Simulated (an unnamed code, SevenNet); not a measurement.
# How well does each level of theory give the equilibrium volume per atom of body-centred tetragonal In?

Reference value: 25.70 Å³/atom (measured, copied from a table, unchecked, extrapolated to 0 K and zero-point effects removed; as tabulated in Lejaeghere et al. (2013), arXiv:1204.2733).

Question: Put these levels in order of the equilibrium volume per atom that they give for body-centred tetragonal In, smallest first: BLYP (unnamed code), LDA (unnamed code), SevenNet-l3i5 (SevenNet).

Answer: LDA (24.60 Å³/atom), SevenNet-l3i5 (27.69 Å³/atom), BLYP (31.02 Å³/atom)

Errors against the reference: SevenNet-l3i5 +7.7 %, LDA -4.3 %, BLYP +21 %.

BLYP: the relaxed cell is still body-centred tetragonal, and far too large; BLYP is known to overestimate the volumes of heavier metals. The unnamed code's density-functional and Hartree–Fock values are scalar-relativistic unless marked +SOC, with PAW data made under PBE.

Machine-learned potentials (SevenNet-l3i5) are trained on DFT data, which may include these solids.

Differences are worked out from the printed values.
